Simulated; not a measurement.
# CH3+ (triplet): one geometry, many settings at distance C1–H3 = 1.199 Å

Aim: run CH3+ (triplet) at one geometry under a spread of methods and options, and see what each costs and gives.

The runs use an electronic-structure code, Gaussian basis; the settings change from run to run.

14 further runs of the same task are left out: 11 that didn't finish, 3 set aside as unsound or not needed.

## (1) What is computed

The geometry derives from a PBE0/def2-TZVP stationary point (not a proven minimum). One bond is set to the value named and the two fragments are kept rigid.

4 atoms, charge 1, spin multiplicity 3.

Atoms are counted from 1 here; the program's logs count them from 0.

Bond lengths: C1–H2 1.170 Å, C1–H3 1.199 Å, C1–H4 1.170 Å. Angles: H2–C1–H3 144.3°, H2–C1–H4 71.5°, H3–C1–H4 144.3°.

Geometry (Å):

```
C     0.00000    0.00000    0.04700
H     0.00000    0.68346   -0.90303
H     0.00000    0.00000    1.24600
H     0.00000   -0.68346   -0.90303
```

## (2) BCCD on UHF/def2-SVP

File in.yaml:

```yaml
crystal:
  periodic: [false, false, false]
  atoms:
    - {symbol: C, position_ang: [0.000000, 0.000000, 0.047001]}
    - {symbol: H, position_ang: [0.000000, 0.683459, -0.903034]}
    - {symbol: H, position_ang: [0.000000, 0.000000, 1.246001]}
    - {symbol: H, position_ang: [0.000000, -0.683459, -0.903034]}
basis:
  gaussian: {orbitals: def2-SVP}
total_charge: 1
magnetization: {spin_polarized: true, initial_magnetization: 2}
correlation: {method: bccd, electrons: valence, diis_vectors: 1}
scf: {lower_state_search: off}
output: {forces: true}
```

On the command line:

```console
dft run in.yaml --threads 1 --pin off --events-out ev --progress --plain --max-ram 2393MiB
```

Standard output, cut to the lines that bear on the results:

```text
Functional definition: HF
  name "HF"
  cite "Fock, Z. Phys. 61, 126 (1930) doi:10.1007/BF01340294"
  parent pbe
[...]
305 factors; integrals over basis functions are off by at most 1.4e-3 eV
[...]
mean field -1062.97414484 eV, -39.0635793131 hartree, gradient 1.8e-6 eV, S^2 2.025928; 0 other end points of the search recorded, 0 dependent functions left out
1 core orbitals not correlated: weight in the atoms' cores, before any rotation towards them, 1.000 or more for the frozen orbitals, at most 0.000 for the correlated occupied ones
reference -1062.97414484 eV, -39.0635793131 hartree; 4, 2 occupied and 24, 26 virtual orbitals, 305 factors
second order -2.69399315 eV of doubles, -0.00000000 eV of singles
cycle   1  -3.12772921 eV  change   -4.3e-1 eV  update   4.1e-2
[...]
cycle  14  -3.28780892 eV  change   -8.0e-7 eV  update   2.1e-6
[...]
Total energy: -1066.26195376 eV, -39.1844040625 hartree
Atom 0 at     0.000000     0.000000     0.047001 Å, force     0.000000    -0.000000     2.928903 eV/Å
Atom 1 at     0.000000     0.683459    -0.903034 Å, force     0.000000    -0.001039    -0.054259 eV/Å
Atom 2 at     0.000000     0.000000     1.246001 Å, force    -0.000000     0.000000    -2.820385 eV/Å
Atom 3 at     0.000000    -0.683459    -0.903034 Å, force     0.000000     0.001039    -0.054259 eV/Å
Dipole moment:    -0.000000     0.000000    -0.261157 e Å
Checks for a lower state left out: starts, cluster_reference, orbital_swaps, neighbouring_geometries, increment
```

Wall time 0.81 s (1 thread of Intel Xeon Platinum 8488C, shared host).

From the report: ⟨S²⟩ of the determinant 2.026 (pure triplet: 2.00); correlation -3.2878 eV; largest double amplitude 0.04.

## (3) CASSCF(6,6)/def2-SVP

Edit in.yaml of step 2 so:

```diff
@@ -10,5 +10,4 @@
 total_charge: 1
-magnetization: {spin_polarized: true, initial_magnetization: 2}
-correlation: {method: bccd, electrons: valence, diis_vectors: 1}
-scf: {lower_state_search: off}
+magnetization: {spin_polarized: false, initial_magnetization: 2}
+correlation: {active_space: {window: {electrons: 6, orbitals: 6}}}
 output: {forces: true}
```

The command is unchanged.

Standard output, cut to the lines that bear on the results:

```text
Functional definition: HF
  name "HF"
  cite "Fock, Z. Phys. 61, 126 (1930) doi:10.1007/BF01340294"
  parent pbe
[...]
305 factors; integrals over basis functions are off by at most 1.4e-3 eV
[...]
mean field -1062.76631761 eV, -39.0559418033 hartree, gradient 1.4e-6 eV, S^2 2.000000; 0 other end points of the search recorded, 0 dependent functions left out
reference -1062.76631761 eV, -39.0559418033 hartree; 5, 3 occupied and 24, 26 virtual orbitals, 305 factors
state -1063.84758804 eV, -39.0956777586 hartree
[...]
WARN: the results are in doubt because the forces break the atoms' symmetry
Total energy: -1063.84758804 eV, -39.0956777586 hartree
Atom 0 at     0.000000     0.000000     0.047001 Å, force     0.000000     0.093152     2.659834 eV/Å
Atom 1 at     0.000000     0.683459    -0.903034 Å, force     0.000000     0.029102    -0.143578 eV/Å
Atom 2 at     0.000000     0.000000     1.246001 Å, force    -0.000000    -0.071371    -2.467608 eV/Å
Atom 3 at     0.000000    -0.683459    -0.903034 Å, force    -0.000000    -0.050884    -0.048648 eV/Å
Dipole moment:    -0.000000    -0.024050    -0.276112 e Å
In doubt: the forces break the atoms' symmetry
```

It took 0.63 s on 1 thread of Intel Xeon Platinum 8488C, shared host.

From the report: 400 determinants; active occupations 1.98, 1.97, 1.00, 1.00, 0.03, 0.02. The program marks this result as in doubt; its last lines say why.

## (4) CCSD(T) on UHF/6-31++G**

Edit in.yaml of step 3 so:

```diff
@@ -8,6 +8,5 @@
 basis:
-  gaussian: {orbitals: def2-SVP}
+  gaussian: {orbitals: "6-31++G**"}
 total_charge: 1
-magnetization: {spin_polarized: false, initial_magnetization: 2}
-correlation: {active_space: {window: {electrons: 6, orbitals: 6}}}
-output: {forces: true}
+magnetization: {spin_polarized: true, initial_magnetization: 2}
+correlation: {method: ccsd_t, electrons: all}
```

Launched as before.

Standard output, cut to the lines that bear on the results:

```text
Functional definition: HF
  name "HF"
  cite "Fock, Z. Phys. 61, 126 (1930) doi:10.1007/BF01340294"
  parent pbe
[...]
341 factors; integrals over basis functions are off by at most 1.3e-3 eV
[...]
mean field -1063.78597350 eV, -39.0934134661 hartree, gradient 1.9e-6 eV, S^2 2.025361; 0 other end points of the search recorded, 0 dependent functions left out
reference -1063.78597350 eV, -39.0934134661 hartree; 5, 3 occupied and 32, 34 virtual orbitals, 341 factors
second order -2.85529859 eV of doubles, -0.00000000 eV of singles
cycle   1  -3.25776832 eV  change   -4.0e-1 eV  update   4.0e-2
[...]
cycle   9  -3.41989843 eV  change   -1.2e-6 eV  update   5.0e-6
perturbative correction -0.06407132 eV, -0.0023545777 hartree
Total energy: -1067.26994325 eV, -39.2214469929 hartree
```

Run time: 0.45 s. Hardware: 1 thread of Intel Xeon Platinum 8488C, shared host.

From the report: ⟨S²⟩ of the determinant 2.025 (pure triplet: 2.00); correlation -3.4840 eV; T1 0.009; largest double amplitude 0.03.

## (5) CCSDT(Q)/B on UHF/6-31G

Edit in.yaml of step 4 so:

```diff
@@ -8,5 +8,7 @@
 basis:
-  gaussian: {orbitals: "6-31++G**"}
+  gaussian: {orbitals: 6-31G}
 total_charge: 1
 magnetization: {spin_polarized: true, initial_magnetization: 2}
-correlation: {method: ccsd_t, electrons: all}
+correlation: {method: ccsdt_q_b, electrons: outside_noble_gas}
+scf: {lower_state_search: off}
+output: {forces: true}
```

The command is unchanged.

Standard output, cut to the lines that bear on the results:

```text
Functional definition: HF
  name "HF"
  cite "Fock, Z. Phys. 61, 126 (1930) doi:10.1007/BF01340294"
  parent pbe
[...]
334 factors; integrals over basis functions are off by at most 7.9e-8 eV
[...]
mean field -1063.02319808 eV, -39.0653819865 hartree, gradient 2.1e-6 eV, S^2 2.026425; 0 other end points of the search recorded, 0 dependent functions left out
1 core orbitals not correlated: weight in the atoms' cores, before any rotation towards them, 1.000 or more for the frozen orbitals, at most 0.000 for the correlated occupied ones
reference -1063.02319808 eV, -39.0653819865 hartree; 4, 2 occupied and 10, 12 virtual orbitals, 334 factors
second order -1.58283757 eV of doubles, -0.00000000 eV of singles
cycle   1  -1.90873667 eV  change   -3.3e-1 eV  update   4.3e-2
[...]
cycle  12  -2.12119368 eV  change    5.1e-7 eV  update   5.5e-7
perturbative correction -0.00189006 eV, -0.0000694583 hartree
[...]
Total energy: -1065.14628182 eV, -39.1434038749 hartree
Atom 0 at     0.000000     0.000000     0.047001 Å, force     0.000000     0.000000     2.964930 eV/Å
Atom 1 at     0.000000     0.683459    -0.903034 Å, force     0.000000     0.539572    -0.043488 eV/Å
Atom 2 at     0.000000     0.000000     1.246001 Å, force    -0.000000    -0.000000    -2.877953 eV/Å
Atom 3 at     0.000000    -0.683459    -0.903034 Å, force    -0.000000    -0.539572    -0.043488 eV/Å
Dipole moment:     0.000000    -0.000000    -0.295817 e Å
Checks for a lower state left out: starts, cluster_reference, orbital_swaps, neighbouring_geometries, increment
```

It took 3.9 s on 1 thread of Intel Xeon Platinum 8488C, shared host.

From the report: ⟨S²⟩ of the determinant 2.026 (pure triplet: 2.00); correlation -2.1231 eV; T1 0.010; largest double amplitude 0.06.

## (6) BCCD on UHF/cc-pVDZ

Edit in.yaml of step 5 so:

```diff
@@ -8,7 +8,6 @@
 basis:
-  gaussian: {orbitals: 6-31G}
+  gaussian: {orbitals: cc-pVDZ}
 total_charge: 1
 magnetization: {spin_polarized: true, initial_magnetization: 2}
-correlation: {method: ccsdt_q_b, electrons: outside_noble_gas}
-scf: {lower_state_search: off}
+correlation: {method: bccd, electrons: outside_noble_gas}
 output: {forces: true}
```

Launched as before.

Standard output, cut to the lines that bear on the results:

```text
Functional definition: HF
  name "HF"
  cite "Fock, Z. Phys. 61, 126 (1930) doi:10.1007/BF01340294"
  parent pbe
[...]
260 factors; integrals over basis functions are off by at most 1.7e-3 eV
[...]
mean field -1063.88303458 eV, -39.0969803950 hartree, gradient 1.3e-6 eV, S^2 2.026189; 0 other end points of the search recorded, 0 dependent functions left out
1 core orbitals not correlated: weight in the atoms' cores, before any rotation towards them, 1.000 or more for the frozen orbitals, at most 0.000 for the correlated occupied ones
reference -1063.88303458 eV, -39.0969803950 hartree; 4, 2 occupied and 24, 26 virtual orbitals, 260 factors
second order -2.69376221 eV of doubles, -0.00000000 eV of singles
cycle   1  -3.14821062 eV  change   -4.5e-1 eV  update   4.2e-2
[...]
cycle  10  -3.31548452 eV  change    9.6e-7 eV  update   1.3e-6
[...]
Total energy: -1067.19851910 eV, -39.2188222039 hartree
Atom 0 at     0.000000     0.000000     0.047001 Å, force    -0.000000     0.000000     3.025010 eV/Å
Atom 1 at     0.000000     0.683459    -0.903034 Å, force    -0.000000     0.119340    -0.153780 eV/Å
Atom 2 at     0.000000     0.000000     1.246001 Å, force    -0.000000    -0.000000    -2.717451 eV/Å
Atom 3 at     0.000000    -0.683459    -0.903034 Å, force    -0.000000    -0.119340    -0.153780 eV/Å
Dipole moment:     0.000000     0.000000    -0.250415 e Å
```

Run time: 0.72 s. Hardware: 1 thread of Intel Xeon Platinum 8488C, shared host.

From the report: ⟨S²⟩ of the determinant 2.026 (pure triplet: 2.00); correlation -3.3155 eV; largest double amplitude 0.04.

## (7) All runs side by side

Where basis and cores are those of an earlier FCI/cc-pVDZ run (-1067.2774 eV), and the state is the same kind, the miss against it is given. † marks a result that the program doubts.

| level | correlated | functions | energy (eV) | from FCI (meV) | time |
| --- | --- | --- | --- | --- | --- |
| BCCD on UHF/def2-SVP | valence | 29 | -1066.2620 |  | 0.81 s |
| CASSCF(6,6)/def2-SVP † |  | 29 | -1063.8476 |  | 0.63 s |
| CCSD(T) on UHF/6-31++G** | all | 37 | -1067.2699 |  | 0.45 s |
| CCSDT(Q)/B on UHF/6-31G | outside noble gas | 15 | -1065.1463 |  | 3.9 s |
| BCCD on UHF/cc-pVDZ | outside noble gas | 29 | -1067.1985 | 78.9 | 0.72 s |

## (8) What came out

| quantity | value |
| --- | --- |
| runs | 5 |
| quickest | CCSD(T) on UHF/6-31++G**, 0.45 s |
| slowest | CCSDT(Q)/B on UHF/6-31G, 3.9 s |

What this shows: Total energies in different bases, with other cores or another treatment of relativity can't be set against each other. CCSDT(Q)/B on UHF/6-31G took 9 times as long as CCSD(T) on UHF/6-31++G**; the jobs differ in more than the method.
